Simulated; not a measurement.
# AlBH+ (triplet): one geometry, many settings

What do other methods and options give for AlBH+ (triplet) at this geometry, and how long do they take?

Computed with an electronic-structure code, Gaussian basis. Level: the settings change from run to run.

19 further runs of the same task are left out: 5 that didn't finish, 14 set aside as unsound or not needed. Runs told in other sessions of the task aren't counted.

## 1. What is computed

The geometry is a PBE0/def2-TZVP stationary point (not a proven minimum) of the parent state, kept for this charge and spin.

3 atoms, charge 1, spin multiplicity 3.

Atoms are counted from 1 here; the program's logs count them from 0.

Bond lengths: B1–Al2 1.941 Å, B1–H3 1.185 Å. Angles: Al2–B1–H3 180.0°.

Geometry (Å):

```
B     0.0000    0.0000    0.2519
Al    0.0000    0.0000   -1.6889
H     0.0000    0.0000    1.4370
```

## 2. CCSD on UHF/6-31G

in.yaml reads:

```yaml
crystal:
  periodic: [false, false, false]
  atoms:
    - {symbol: B, position_ang: [0.000000, 0.000000, 0.251900]}
    - {symbol: Al, position_ang: [0.000000, 0.000000, -1.688900]}
    - {symbol: H, position_ang: [0.000000, 0.000000, 1.437000]}
basis:
  gaussian: {orbitals: 6-31G}
total_charge: 1
magnetization: {spin_polarized: true, initial_magnetization: 2}
hamiltonian: {pseudopotentials: {relativity: none}}
correlation: {method: ccsd, electrons: outside_noble_gas, diis_vectors: 1}
```

Started as:

```console
dft run in.yaml --threads 1 --pin off --events-out ev --progress --plain --max-ram 2393MiB
```

Log, shortened:

```text
Functional definition: HF
  name "HF"
  cite "Fock, Z. Phys. 61, 126 (1930) doi:10.1007/BF01340294"
  parent pbe
[...]
296 factors; integrals over basis functions are off by at most 2.5e-4 eV
[...]
mean field -7259.38181773 eV, -266.7773612159 hartree, gradient 1.9e-6 eV, S^2 2.009428; 4 other end points of the search recorded, 0 dependent functions left out
determinant -7259.38181773 eV, -266.7773612159 hartree, with singles and doubles -7261.19655903 eV, -266.8440517284 hartree
determinant -7256.94525502 eV, -266.6878191878 hartree, with singles and doubles -7259.33973542 eV, -266.7758147195 hartree
6 core orbitals not correlated: weight in the atoms' cores, before any rotation towards them, 1.000 or more for the frozen orbitals, at most 0.000 for the correlated occupied ones
reference -7259.38181773 eV, -266.7773612159 hartree; 4, 2 occupied and 14, 16 virtual orbitals, 296 factors
second order -1.27026385 eV of doubles, -0.00000000 eV of singles
cycle   1  -1.81466778 eV  change    7.4e-5 eV  update   4.3e-4
[...]
cycle   8  -1.81472684 eV  change   -1.9e-6 eV  update   1.7e-6
Total energy: -7261.19654457 eV, -266.8440511971 hartree
```

Run time: 0.48 s. Hardware: 1 thread of Arm Neoverse V2, shared host.

From the report: ⟨S²⟩ of the determinant 2.009 (pure triplet: 2.00); correlation -1.8147 eV; T1 0.021; largest double amplitude 0.07.

## 3. MP2 on UHF/6-31G

Changes to in.yaml since step 2:

```diff
@@ -10,3 +10,4 @@
 magnetization: {spin_polarized: true, initial_magnetization: 2}
-hamiltonian: {pseudopotentials: {relativity: none}}
-correlation: {method: ccsd, electrons: outside_noble_gas, diis_vectors: 1}
+correlation: {method: mp2, electrons: all}
+accuracy: high
+scf: {lower_state_search: light}
```

Launched as before.

Log:

```text
Functional definition: HF
  name "HF"
  cite "Fock, Z. Phys. 61, 126 (1930) doi:10.1007/BF01340294"
  parent pbe
  exchange = exact_x
  correlation = 0
518 factors; integrals over basis functions are off by at most 3.5e-9 eV
mean field evaluation 1: about -7258.2099 eV, gradient 8.6e0 eV
mean field evaluation 2: about -7258.2131 eV, gradient 8.6e0 eV
mean field evaluation 4: about -7259.3329 eV, gradient 1.3e0 eV
mean field evaluation 8: about -7259.3819 eV, gradient 7.5e-3 eV
mean field evaluation 16: about -7258.6588 eV, gradient 5.9e0 eV
mean field evaluation 32: about -7256.9452 eV, gradient 7.3e-2 eV
mean field -7259.38186028 eV, -266.7773627797 hartree, gradient 1.4e-8 eV, S^2 2.009428; 4 other end points of the search recorded, 0 dependent functions left out
reference -7259.38186028 eV, -266.7773627797 hartree; 10, 8 occupied and 14, 16 virtual orbitals, 518 factors
second order -1.39704675 eV of doubles, -0.00000000 eV of singles
Total energy: -7260.77890704 eV, -266.8287033009 hartree
```

Run time: 0.33 s. Hardware: 1 thread of Arm Neoverse V2, shared host.

From the report: ⟨S²⟩ of the determinant 2.009 (pure triplet: 2.00).

## 4. CCSD on ROHF/6-31G

Changes to in.yaml since step 3:

```diff
@@ -9,5 +9,4 @@
 total_charge: 1
-magnetization: {spin_polarized: true, initial_magnetization: 2}
-correlation: {method: mp2, electrons: all}
-accuracy: high
-scf: {lower_state_search: light}
+magnetization: {spin_polarized: false, initial_magnetization: 2}
+correlation: {method: ccsd, electrons: all}
+scf: {lower_state_search: off}
```

Same command.

Log, shortened:

```text
Functional definition: HF
  name "HF"
  cite "Fock, Z. Phys. 61, 126 (1930) doi:10.1007/BF01340294"
  parent pbe
[...]
296 factors; integrals over basis functions are off by at most 2.5e-4 eV
[...]
mean field -7259.32396865 eV, -266.7752353014 hartree, gradient 2.2e-6 eV, S^2 2.000000; 0 other end points of the search recorded, 0 dependent functions left out
reference -7259.32396865 eV, -266.7752353014 hartree; 10, 8 occupied and 14, 16 virtual orbitals, 296 factors
second order -1.41650860 eV of doubles, -0.02693775 eV of singles
cycle   1  -1.77808151 eV  change   -3.3e-1 eV  update   5.8e-2
[...]
cycle  10  -1.99090162 eV  change   -1.3e-5 eV  update   6.5e-6
Total energy: -7261.31487027 eV, -266.8483995865 hartree
Checks for a lower state left out: stability, starts, cluster_reference, orbital_swaps, neighbouring_geometries, increment
```

It took 0.33 s on 1 thread of Arm Neoverse V2, shared host.

From the report: correlation -1.9909 eV; T1 0.016; largest double amplitude 0.07.

## 5. MP2 on UHF/6-31G

Changes to in.yaml since step 4:

```diff
@@ -9,4 +9,4 @@
 total_charge: 1
-magnetization: {spin_polarized: false, initial_magnetization: 2}
-correlation: {method: ccsd, electrons: all}
+magnetization: {spin_polarized: true, initial_magnetization: 2}
+correlation: {method: mp2, electrons: outside_noble_gas}
 scf: {lower_state_search: off}
```

Launched as before.

Log, shortened:

```text
Functional definition: HF
  name "HF"
  cite "Fock, Z. Phys. 61, 126 (1930) doi:10.1007/BF01340294"
  parent pbe
[...]
296 factors; integrals over basis functions are off by at most 2.5e-4 eV
[...]
mean field -7259.38181773 eV, -266.7773612159 hartree, gradient 1.9e-6 eV, S^2 2.009428; 0 other end points of the search recorded, 0 dependent functions left out
6 core orbitals not correlated: weight in the atoms' cores, before any rotation towards them, 1.000 or more for the frozen orbitals, at most 0.000 for the correlated occupied ones
reference -7259.38181773 eV, -266.7773612159 hartree; 4, 2 occupied and 14, 16 virtual orbitals, 296 factors
second order -1.27026385 eV of doubles, -0.00000000 eV of singles
Total energy: -7260.65208158 eV, -266.8240425512 hartree
Checks for a lower state left out: stability, starts, cluster_reference, orbital_swaps, neighbouring_geometries, increment
```

It took 0.12 s on 1 thread of Arm Neoverse V2, shared host.

From the report: ⟨S²⟩ of the determinant 2.009 (pure triplet: 2.00).

## 6. MP2 on ROHF/def2-mTZVP

Changes to in.yaml since step 5:

```diff
@@ -7,6 +7,5 @@
 basis:
-  gaussian: {orbitals: 6-31G}
+  gaussian: {orbitals: def2-mTZVP}
 total_charge: 1
-magnetization: {spin_polarized: true, initial_magnetization: 2}
+magnetization: {spin_polarized: false, initial_magnetization: 2}
 correlation: {method: mp2, electrons: outside_noble_gas}
-scf: {lower_state_search: off}
```

Launched as before.

Log:

```text
Functional definition: HF
  name "HF"
  cite "Fock, Z. Phys. 61, 126 (1930) doi:10.1007/BF01340294"
  parent pbe
  exchange = exact_x
  correlation = 0
402 factors; integrals over basis functions are off by at most 1.3e-3 eV
mean field evaluation 1: about -7259.0494 eV, gradient 1.2e1 eV
mean field evaluation 2: about -7259.0511 eV, gradient 1.2e1 eV
mean field evaluation 4: about -7260.2410 eV, gradient 1.8e0 eV
mean field evaluation 8: about -7260.3090 eV, gradient 6.5e-3 eV
mean field evaluation 16: about -7260.3224 eV, gradient 1.3e-2 eV
mean field evaluation 32: about -7260.2947 eV, gradient 5.5e-1 eV
mean field -7260.30904991 eV, -266.8114363698 hartree, gradient 8.4e-7 eV, S^2 2.000000; 1 other end points of the search recorded, 0 dependent functions left out
6 core orbitals not correlated: weight in the atoms' cores, before any rotation towards them, 1.000 or more for the frozen orbitals, at most 0.000 for the correlated occupied ones
reference -7260.30904991 eV, -266.8114363698 hartree; 4, 2 occupied and 34, 36 virtual orbitals, 402 factors
second order -1.94992136 eV of doubles, -0.04118510 eV of singles
Total energy: -7262.30015636 eV, -266.8846081823 hartree
```

Wall time 0.48 s (1 thread of Arm Neoverse V2, shared host).

## 7. MRCISD+Q(6,4)/6-31G

Changes to in.yaml since step 6:

```diff
@@ -7,5 +7,5 @@
 basis:
-  gaussian: {orbitals: def2-mTZVP}
+  gaussian: {orbitals: 6-31G}
 total_charge: 1
 magnetization: {spin_polarized: false, initial_magnetization: 2}
-correlation: {method: mp2, electrons: outside_noble_gas}
+correlation: {method: fic_mrcisd_q, electrons: all, active_space: {window: {electrons: 6, orbitals: 4}}}
```

Launched as before.

Log, shortened:

```text
Functional definition: HF
  name "HF"
  cite "Fock, Z. Phys. 61, 126 (1930) doi:10.1007/BF01340294"
  parent pbe
[...]
296 factors; integrals over basis functions are off by at most 2.5e-4 eV
[...]
mean field -7259.32396865 eV, -266.7752353014 hartree, gradient 2.2e-6 eV, S^2 2.000000; 5 other end points of the search recorded, 0 dependent functions left out
reference -7259.32396865 eV, -266.7752353014 hartree; 10, 8 occupied and 14, 16 virtual orbitals, 296 factors
state -7259.32396865 eV, -266.7752353014 hartree
contracted CI cycle   1: correlation 0.00000000 eV, 0.0000000000 hartree, residual 9.96e0 eV
contracted CI cycle   2: correlation -1.77846515 eV, -0.0653573887 hartree, residual 2.99e0 eV
contracted CI cycle   3: correlation -1.88796556 eV, -0.0693814547 hartree, residual 9.07e-1 eV
contracted CI cycle   4: correlation -1.89866271 eV, -0.0697745676 hartree, residual 2.26e-1 eV
contracted CI cycle   5: correlation -1.89950739 eV, -0.0698056092 hartree, residual 6.92e-2 eV
contracted CI cycle   6: correlation -1.89960285 eV, -0.0698091171 hartree, residual 2.70e-2 eV
contracted CI cycle   7: correlation -1.89961301 eV, -0.0698094906 hartree, residual 1.09e-2 eV
contracted CI cycle   8: correlation -1.89961441 eV, -0.0698095420 hartree, residual 3.63e-3 eV
contracted CI cycle   9: correlation -1.89961462 eV, -0.0698095496 hartree, residual 1.59e-3 eV
state -7259.32396865 eV, -266.7752353014 hartree; corrected -7261.33667841 eV, -266.8492010207 hartree
Total energy: -7261.33667841 eV, -266.8492010207 hartree
```

Run time: 0.64 s. Hardware: 1 thread of Arm Neoverse V2, shared host.

From the report: 6 determinants; active occupations 2.00, 2.00, 1.00, 1.00.

## 8. NEVPT2(6,7)/def2-mTZVP

in.yaml reads:

```yaml
crystal:
  periodic: [false, false, false]
  atoms:
    - {symbol: B, position_ang: [0.000000, 0.000000, 0.251900]}
    - {symbol: Al, position_ang: [0.000000, 0.000000, -1.688900]}
    - {symbol: H, position_ang: [0.000000, 0.000000, 1.437000]}
basis:
  gaussian: {orbitals: def2-mTZVP}
total_charge: 1
magnetization: {spin_polarized: false, initial_magnetization: 2}
correlation: {method: sc_nevpt2, electrons: outside_noble_gas, active_space: {window: {electrons: 6, orbitals: 7}}}
accuracy: high
```

Launched as before.

Log:

```text
Functional definition: HF
  name "HF"
  cite "Fock, Z. Phys. 61, 126 (1930) doi:10.1007/BF01340294"
  parent pbe
  exchange = exact_x
  correlation = 0
761 factors; integrals over basis functions are off by at most 3.7e-9 eV
mean field evaluation 1: about -7259.0058 eV, gradient 1.2e1 eV
mean field evaluation 2: about -7259.0501 eV, gradient 1.2e1 eV
mean field evaluation 4: about -7260.2356 eV, gradient 1.8e0 eV
mean field evaluation 8: about -7260.3068 eV, gradient 2.3e-1 eV
mean field evaluation 16: about -7260.3091 eV, gradient 1.4e-8 eV
mean field evaluation 32: about -7260.3024 eV, gradient 1.3e0 eV
mean field -7260.30905379 eV, -266.8114365126 hartree, gradient 2.0e-8 eV, S^2 2.000000; 1 other end points of the search recorded, 0 dependent functions left out
reference -7260.30905379 eV, -266.8114365126 hartree; 10, 8 occupied and 34, 36 virtual orbitals, 761 factors
state -7261.51349703 eV, -266.8556989853 hartree
state -7261.51349703 eV, -266.8556989853 hartree; corrected -7262.48335344 eV, -266.8913405509 hartree
Total energy: -7262.48335344 eV, -266.8913405509 hartree
```

Run time: 3.1 s. Hardware: 1 thread of Arm Neoverse V2, shared host.

From the report: 600 determinants; active occupations 1.98, 1.97, 1.00, 0.99, 0.03, 0.02, 0.02.

## 9. HF (UHF)/def2-SVPD

in.yaml reads:

```yaml
crystal:
  periodic: [false, false, false]
  atoms:
    - {symbol: B, position_ang: [0.000000, 0.000000, 0.251900]}
    - {symbol: Al, position_ang: [0.000000, 0.000000, -1.688900]}
    - {symbol: H, position_ang: [0.000000, 0.000000, 1.437000]}
basis:
  gaussian: {orbitals: def2-SVPD}
total_charge: 1
magnetization: {spin_polarized: true, initial_magnetization: 2}
hamiltonian: {xc: hf}
output: {orbitals: {seedname: orbitals}}
```

Launched as before.

Log:

```text
Functional definition: HF
  name "HF"
  cite "Fock, Z. Phys. 61, 126 (1930) doi:10.1007/BF01340294"
  parent pbe
  exchange = exact_x
  correlation = 0
558 factors; their error is unknown
mean field evaluation 1: about -7255.8886 eV, gradient 1.0e1 eV
mean field evaluation 2: about -7257.0451 eV, gradient 3.1e0 eV
mean field evaluation 4: about -7257.2350 eV, gradient 4.6e-1 eV
mean field evaluation 8: about -7257.5780 eV, gradient 2.2e-1 eV
mean field evaluation 16: about -7257.4738 eV, gradient 1.3e0 eV
mean field -7257.57845575 eV, -266.7110888854 hartree, gradient 1.9e-5 eV, S^2 2.011524; 0 other end points of the search recorded, 0 dependent functions left out
reference -7257.57845575 eV, -266.7110888854 hartree; 10, 8 occupied and 42, 44 virtual orbitals, 558 factors
Total energy: -7257.57845575 eV, -266.7110888854 hartree
```

Wall time 0.3 s (1 thread of Arm Neoverse V2, shared host).

From the report: ⟨S²⟩ of the determinant 2.012 (pure triplet: 2.00).

## 10. CCSDT(Q)/B/6-31G

Changes to in.yaml since step 9:

```diff
@@ -7,6 +7,7 @@
 basis:
-  gaussian: {orbitals: def2-SVPD}
+  gaussian: {orbitals: 6-31G}
 total_charge: 1
 magnetization: {spin_polarized: true, initial_magnetization: 2}
-hamiltonian: {xc: hf}
-output: {orbitals: {seedname: orbitals}}
+hamiltonian: {xc: {name: PBE0}}
+correlation: {method: ccsdt_q_b, electrons: outside_noble_gas}
+accuracy: high
```

Same command.

Log, shortened:

```text
Functional definition: PBE0
  name "PBE0"
  cite "Adamo & Barone, J. Chem. Phys. 110, 6158 (1999) doi:10.1063/1.478522"
  cite "Perdew, Burke & Ernzerhof, Phys. Rev. Lett. 77, 3865 (1996) doi:10.1103/PhysRevLett.77.3865"
  parent pbe
[...]
518 factors; integrals over basis functions are off by at most 3.5e-9 eV
[...]
mean field -7272.58287008 eV, -267.2624909419 hartree, gradient 6.5e-8 eV, S^2 2.002931; 4 other end points of the search recorded, 0 dependent functions left out
6 core orbitals not correlated: weight in the atoms' cores, before any rotation towards them, 1.000 or more for the frozen orbitals, at most 0.000 for the correlated occupied ones
reference -7259.23124960 eV, -266.7718279392 hartree; 4, 2 occupied and 14, 16 virtual orbitals, 518 factors
second order -1.35768719 eV of doubles, -0.06968269 eV of singles
cycle   1  -1.75135599 eV  change   -3.2e-1 eV  update   5.5e-2
[...]
cycle  24  -1.98106906 eV  change  -3.2e-10 eV  update  5.6e-10
perturbative correction -0.00169401 eV, -0.0000622539 hartree
Total energy: -7261.21401268 eV, -266.8446931383 hartree
```

It took 6 s on 1 thread of Arm Neoverse V2, shared host.

From the report: ⟨S²⟩ of the determinant 2.003 (pure triplet: 2.00); correlation -1.9828 eV; T1 0.012; largest double amplitude 0.09. The orbitals are Kohn-Sham ones, so correlation energy and T1 don't compare with those on Hartree-Fock orbitals.

## 11. All runs side by side


```tsv
level	correlated	functions	energy (eV)	from FCI (meV)	time
CCSD on UHF/6-31G	outside noble gas	24	-7261.1965		0.48 s
MP2 on UHF/6-31G	all	24	-7260.7789		0.33 s
CCSD on ROHF/6-31G	all	24	-7261.3149		0.33 s
MP2 on UHF/6-31G	outside noble gas	24	-7260.6521	603.1	0.12 s
MP2 on ROHF/def2-mTZVP	outside noble gas	44	-7262.3002		0.48 s
MRCISD+Q(6,4)/6-31G	all	24	-7261.3367		0.64 s
NEVPT2(6,7)/def2-mTZVP	outside noble gas	44	-7262.4834		3.1 s
HF (UHF)/def2-SVPD		52	-7257.5785		0.3 s
CCSDT(Q)/B/6-31G (on PBE0 orbitals)	outside noble gas	24	-7261.2140	41.1	6 s
```

## 12. Summary of results

```
quantity                                     value
    runs                                         9
quickest                  MP2 on UHF/6-31G, 0.12 s
 slowest  CCSDT(Q)/B/6-31G (on PBE0 orbitals), 6 s
```

In words: Total energies in different bases, with other cores or another treatment of relativity can't be set against each other. CCSDT(Q)/B/6-31G (on PBE0 orbitals) took 50 times as long as MP2 on UHF/6-31G; the jobs differ in more than the method. Among the correlated runs with a miss given, it spans +41 to +603 meV. Cores frozen from Kohn-Sham orbitals shift the total energy.
